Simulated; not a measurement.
**NH (triplet): from Hartree-Fock to the top rungs at distance N1–H2 = 1.294 Å, aug-cc-pVDZ**

How much of the correlation energy of NH (triplet) does each wave-function method recover here?

Computed with an electronic-structure code, Gaussian basis. Level: aug-cc-pVDZ, core rule «outside noble gas», up to 1 orbitals frozen.

The runs, in order: UHF; CCSD(T) on ROHF; CCSD(T) on UHF; BCCD(T) on ROHF; CISD; CCSDT(Q) on ROHF; CCSDT(Q) on UHF; CASSCF and MRCISD+Q, 4 electrons in 4 orbitals; CASSCF and NEVPT2, 4 electrons in 4 orbitals; CASSCF and MRCISD+Q, 6 electrons in 5 orbitals; CASSCF and NEVPT4(SD), 6 electrons in 5 orbitals; CASSCF and NEVPT2, 6 electrons in 5 orbitals; Full CI.

16 further runs of the same task are left out: 1 for a known fault of the program, 12 that didn't finish, 3 set aside as unsound or not needed.

**1. The geometry**

The geometry derives from a PBE0/def2-TZVP stationary point (not a proven minimum). One bond is set to the value named and the two fragments are kept rigid.

2 atoms, charge 0, spin multiplicity 3.

Atoms are counted from 1 here; the program's logs count them from 0.

Bond lengths: N1–H2 1.294 Å.

In the tables R marks a restricted open-shell determinant and U an unrestricted one; 'pair' is the active space of 4 electrons in 4 orbitals; 'valence' is the active space of 6 electrons in 5 orbitals; energies count from the table's Hartree-Fock row.

**2. UHF**

Contents of in.yaml:

```yaml
crystal:
  periodic: [false, false, false]
  atoms:
    - {symbol: N, position_ang: [0.000000, 0.000000, 0.000000]}
    - {symbol: H, position_ang: [0.000000, 0.000000, 1.294000]}
basis:
  gaussian: {orbitals: aug-cc-pVDZ}
magnetization: {spin_polarized: true, initial_magnetization: 2}
hamiltonian: {xc: hf}
output: {orbitals: {seedname: orbitals}}
```

Launch:

```sh
$ dft run in.yaml --threads 1 --pin off --events-out ev --progress --plain --max-ram 2393MiB
```

Output:

```text
Functional definition: HF
  name "HF"
  cite "Fock, Z. Phys. 61, 126 (1930) doi:10.1007/BF01340294"
  parent pbe
  exchange = exact_x
  correlation = 0
355 factors; their error is unknown
mean field evaluation 1: about -1494.5522 eV, gradient 7.2e0 eV
mean field evaluation 2: about -1494.8987 eV, gradient 2.2e0 eV
mean field evaluation 4: about -1494.9599 eV, gradient 4.8e-1 eV
mean field evaluation 8: about -1494.9708 eV, gradient 7.7e-2 eV
mean field -1494.99165084 eV, -54.9399298265 hartree, gradient 7.7e-6 eV, S^2 2.067500; 0 other end points of the search recorded, 0 dependent functions left out
reference -1494.99165084 eV, -54.9399298265 hartree; 5, 3 occupied and 27, 29 virtual orbitals, 355 factors
Total energy: -1494.99165084 eV, -54.9399298265 hartree
```

Wall time 0.12 s (1 thread of Arm Neoverse N1, shared host).

From the report: ⟨S²⟩ of the determinant 2.067 (pure triplet: 2.00).

**3. CCSD(T) on ROHF**

Contents of in.yaml:

```yaml
crystal:
  periodic: [false, false, false]
  atoms:
    - {symbol: N, position_ang: [0.000000, 0.000000, 0.000000]}
    - {symbol: H, position_ang: [0.000000, 0.000000, 1.294000]}
basis:
  gaussian: {orbitals: aug-cc-pVDZ}
magnetization: {spin_polarized: false, initial_magnetization: 2}
correlation: {method: ccsd_t, electrons: outside_noble_gas}
```

The command is unchanged.

Output, shortened:

```text
Functional definition: HF
  name "HF"
  cite "Fock, Z. Phys. 61, 126 (1930) doi:10.1007/BF01340294"
  parent pbe
[...]
315 factors; integrals over basis functions are off by at most 9.5e-4 eV
[...]
mean field -1494.72954370 eV, -54.9302975671 hartree, gradient 8.9e-7 eV, S^2 2.000000; 0 other end points of the search recorded, 0 dependent functions left out
[...]
1 core orbitals not correlated: weight in the atoms' cores, before any rotation towards them, 1.000 or more for the frozen orbitals, at most 0.000 for the correlated occupied ones
reference -1494.72954370 eV, -54.9302975671 hartree; 4, 2 occupied and 27, 29 virtual orbitals, 315 factors
second order -3.26007637 eV of doubles, -0.12235772 eV of singles
cycle   1  -3.84142808 eV  change   -4.6e-1 eV  update   5.0e-2
[...]
cycle  11  -4.04686348 eV  change   -2.1e-6 eV  update   3.6e-6
perturbative correction -0.09232790 eV, -0.0033929877 hartree
Total energy: -1498.86873508 eV, -55.0824100446 hartree
```

Wall time 0.54 s (1 thread of Arm Neoverse N1, shared host).

From the report: correlation -4.1392 eV; T1 0.027; largest double amplitude 0.06.

**4. CCSD(T) on UHF**

Changes to in.yaml since step 3:

```diff
@@ -7,3 +7,3 @@
   gaussian: {orbitals: aug-cc-pVDZ}
-magnetization: {spin_polarized: false, initial_magnetization: 2}
+magnetization: {spin_polarized: true, initial_magnetization: 2}
 correlation: {method: ccsd_t, electrons: outside_noble_gas}
```

Same command.

Output, shortened:

```text
Functional definition: HF
  name "HF"
  cite "Fock, Z. Phys. 61, 126 (1930) doi:10.1007/BF01340294"
  parent pbe
[...]
315 factors; integrals over basis functions are off by at most 9.5e-4 eV
[...]
mean field -1494.99172396 eV, -54.9399325136 hartree, gradient 1.5e-6 eV, S^2 2.067502; 0 other end points of the search recorded, 0 dependent functions left out
1 core orbitals not correlated: weight in the atoms' cores, before any rotation towards them, 1.000 or more for the frozen orbitals, at most 0.000 for the correlated occupied ones
reference -1494.99172396 eV, -54.9399325136 hartree; 4, 2 occupied and 27, 29 virtual orbitals, 315 factors
second order -3.09952157 eV of doubles, -0.00000000 eV of singles
cycle   1  -3.53888791 eV  change   -4.4e-1 eV  update   5.3e-2
[...]
cycle  11  -3.79054131 eV  change   -4.4e-6 eV  update   6.1e-6
perturbative correction -0.08767568 eV, -0.0032220217 hartree
Total energy: -1498.86994094 eV, -55.0824543591 hartree
```

Run time: 0.6 s. Hardware: 1 thread of Arm Neoverse N1, shared host.

From the report: ⟨S²⟩ of the determinant 2.068 (pure triplet: 2.00); correlation -3.8782 eV; T1 0.026; largest double amplitude 0.05.

**5. BCCD(T) on ROHF**

Contents of in.yaml:

```yaml
crystal:
  periodic: [false, false, false]
  atoms:
    - {symbol: N, position_ang: [0.000000, 0.000000, 0.000000]}
    - {symbol: H, position_ang: [0.000000, 0.000000, 1.294000]}
basis:
  gaussian: {orbitals: aug-cc-pVDZ}
magnetization: {spin_polarized: false, initial_magnetization: 2}
correlation: {method: bccd_t, electrons: outside_noble_gas}
```

The command is unchanged.

Output, shortened:

```text
Functional definition: HF
  name "HF"
  cite "Fock, Z. Phys. 61, 126 (1930) doi:10.1007/BF01340294"
  parent pbe
[...]
315 factors; integrals over basis functions are off by at most 9.5e-4 eV
[...]
mean field -1494.72954370 eV, -54.9302975671 hartree, gradient 8.9e-7 eV, S^2 2.000000; 0 other end points of the search recorded, 0 dependent functions left out
[...]
1 core orbitals not correlated: weight in the atoms' cores, before any rotation towards them, 1.000 or more for the frozen orbitals, at most 0.000 for the correlated occupied ones
reference -1494.72954370 eV, -54.9302975671 hartree; 4, 2 occupied and 27, 29 virtual orbitals, 315 factors
second order -3.26007637 eV of doubles, -0.12235772 eV of singles
cycle   1  -3.86421907 eV  change   -4.8e-1 eV  update   5.1e-2
[...]
cycle  12  -4.04473955 eV  change   -2.3e-6 eV  update   3.1e-6
perturbative correction -0.09377964 eV, -0.0034463380 hartree
Total energy: -1498.86806289 eV, -55.0823853419 hartree
```

Run time: 0.78 s. Hardware: 1 thread of Arm Neoverse N1, shared host.

From the report: correlation -4.1385 eV; largest double amplitude 0.05.

**6. CISD**

Changes to in.yaml since step 5:

```diff
@@ -8,2 +8,2 @@
 magnetization: {spin_polarized: false, initial_magnetization: 2}
-correlation: {method: bccd_t, electrons: outside_noble_gas}
+correlation: {active_space: {ras: {orbitals: [2, 2, 27], electrons: 6, max_holes: 2, max_particles: 2}, fixed_orbitals: true}}
```

Same command.

Output:

```text
Functional definition: HF
  name "HF"
  cite "Fock, Z. Phys. 61, 126 (1930) doi:10.1007/BF01340294"
  parent pbe
  exchange = exact_x
  correlation = 0
315 factors; integrals over basis functions are off by at most 9.5e-4 eV
mean field evaluation 1: about -1494.2638 eV, gradient 8.0e0 eV
mean field evaluation 2: about -1494.2637 eV, gradient 8.0e0 eV
mean field evaluation 4: about -1494.7182 eV, gradient 1.1e0 eV
mean field evaluation 8: about -1494.7295 eV, gradient 1.8e-5 eV
mean field -1494.72954370 eV, -54.9302975671 hartree, gradient 8.9e-7 eV, S^2 2.000000; 0 other end points of the search recorded, 0 dependent functions left out
reference -1494.72954370 eV, -54.9302975671 hartree; 5, 3 occupied and 27, 29 virtual orbitals, 315 factors
state -1498.67325034 eV, -55.0752261128 hartree
Total energy: -1498.67325034 eV, -55.0752261128 hartree
```

It took 1.1 s on 1 thread of Arm Neoverse N1, shared host.

From the report: 7,600 determinants.

**7. CCSDT(Q) on ROHF**

Changes to in.yaml since step 6:

```diff
@@ -8,2 +8,2 @@
 magnetization: {spin_polarized: false, initial_magnetization: 2}
-correlation: {active_space: {ras: {orbitals: [2, 2, 27], electrons: 6, max_holes: 2, max_particles: 2}, fixed_orbitals: true}}
+correlation: {method: ccsdt_q, electrons: outside_noble_gas}
```

The command is unchanged.

Output, shortened:

```text
Functional definition: HF
  name "HF"
  cite "Fock, Z. Phys. 61, 126 (1930) doi:10.1007/BF01340294"
  parent pbe
[...]
512 factors; integrals over basis functions are off by at most 1.3e-7 eV
[...]
mean field -1494.72954422 eV, -54.9302975859 hartree, gradient 8.9e-7 eV, S^2 2.000000; 0 other end points of the search recorded, 0 dependent functions left out
[...]
1 core orbitals not correlated: weight in the atoms' cores, before any rotation towards them, 1.000 or more for the frozen orbitals, at most 0.000 for the correlated occupied ones
reference -1494.72954422 eV, -54.9302975859 hartree; 4, 2 occupied and 27, 29 virtual orbitals, 512 factors
second order -3.26008464 eV of doubles, -0.12235766 eV of singles
cycle   1  -3.84143163 eV  change   -4.6e-1 eV  update   5.5e-2
[...]
cycle  16  -4.15712118 eV  change    6.3e-7 eV  update   5.4e-7
perturbative correction -0.00529081 eV, -0.0001944336 hartree
Total energy: -1498.89195620 eV, -55.0832634049 hartree
```

Run time: 4.9 s. Hardware: 1 thread of Arm Neoverse N1, shared host.

From the report: correlation -4.1624 eV; T1 0.027; largest double amplitude 0.06.

**8. CCSDT(Q) on UHF**

Changes to in.yaml since step 7:

```diff
@@ -7,3 +7,3 @@
   gaussian: {orbitals: aug-cc-pVDZ}
-magnetization: {spin_polarized: false, initial_magnetization: 2}
+magnetization: {spin_polarized: true, initial_magnetization: 2}
 correlation: {method: ccsdt_q, electrons: outside_noble_gas}
```

Launched as before.

Output, shortened:

```text
Functional definition: HF
  name "HF"
  cite "Fock, Z. Phys. 61, 126 (1930) doi:10.1007/BF01340294"
  parent pbe
[...]
512 factors; integrals over basis functions are off by at most 1.3e-7 eV
[...]
mean field -1494.99172429 eV, -54.9399325259 hartree, gradient 1.5e-6 eV, S^2 2.067502; 0 other end points of the search recorded, 0 dependent functions left out
1 core orbitals not correlated: weight in the atoms' cores, before any rotation towards them, 1.000 or more for the frozen orbitals, at most 0.000 for the correlated occupied ones
reference -1494.99172429 eV, -54.9399325259 hartree; 4, 2 occupied and 27, 29 virtual orbitals, 512 factors
second order -3.09952937 eV of doubles, -0.00000000 eV of singles
cycle   1  -3.53889178 eV  change   -4.4e-1 eV  update   5.7e-2
[...]
cycle  17  -3.89656942 eV  change    1.9e-7 eV  update   3.5e-7
perturbative correction -0.00508615 eV, -0.0001869125 hartree
Total energy: -1498.89337985 eV, -55.0833157232 hartree
```

It took 5 s on 1 thread of Arm Neoverse N1, shared host.

From the report: ⟨S²⟩ of the determinant 2.068 (pure triplet: 2.00); correlation -3.9017 eV; T1 0.027; largest double amplitude 0.05.

**9. CASSCF and MRCISD+Q, 4 electrons in 4 orbitals**

Contents of in.yaml:

```yaml
crystal:
  periodic: [false, false, false]
  atoms:
    - {symbol: N, position_ang: [0.000000, 0.000000, 0.000000]}
    - {symbol: H, position_ang: [0.000000, 0.000000, 1.294000]}
basis:
  gaussian: {orbitals: aug-cc-pVDZ}
magnetization: {spin_polarized: false, initial_magnetization: 2}
correlation: {method: fic_mrcisd_q, electrons: outside_noble_gas, active_space: {window: {electrons: 4, orbitals: 4}}}
```

Same command.

Output, shortened:

```text
Functional definition: HF
  name "HF"
  cite "Fock, Z. Phys. 61, 126 (1930) doi:10.1007/BF01340294"
  parent pbe
[...]
315 factors; integrals over basis functions are off by at most 9.5e-4 eV
[...]
mean field -1494.72954370 eV, -54.9302975671 hartree, gradient 8.9e-7 eV, S^2 2.000000; 0 other end points of the search recorded, 0 dependent functions left out
reference -1494.72954370 eV, -54.9302975671 hartree; 5, 3 occupied and 27, 29 virtual orbitals, 315 factors
state -1495.72479249 eV, -54.9668722854 hartree
contracted CI cycle   1: correlation 0.00000000 eV, 0.0000000000 hartree, residual 1.59e1 eV
contracted CI cycle   2: correlation -2.94133598 eV, -0.1080921037 hartree, residual 2.43e0 eV
contracted CI cycle   3: correlation -3.02495378 eV, -0.1111650012 hartree, residual 6.04e-1 eV
contracted CI cycle   4: correlation -3.03111716 eV, -0.1113915010 hartree, residual 1.89e-1 eV
contracted CI cycle   5: correlation -3.03174562 eV, -0.1114145965 hartree, residual 6.37e-2 eV
contracted CI cycle   6: correlation -3.03181838 eV, -0.1114172703 hartree, residual 2.28e-2 eV
contracted CI cycle   7: correlation -3.03182819 eV, -0.1114176311 hartree, residual 8.55e-3 eV
contracted CI cycle   8: correlation -3.03182955 eV, -0.1114176808 hartree, residual 2.94e-3 eV
contracted CI cycle   9: correlation -3.03182969 eV, -0.1114176860 hartree, residual 8.70e-4 eV
state -1495.72479249 eV, -54.9668722854 hartree; corrected -1498.89345842 eV, -55.0833186104 hartree
Total energy: -1498.89345842 eV, -55.0833186104 hartree
```

Wall time 0.69 s (1 thread of Arm Neoverse N1, shared host).

From the report: 10 determinants; active occupations 1.93, 1.00, 1.00, 0.07.

(Continued in part 2 of 2.)
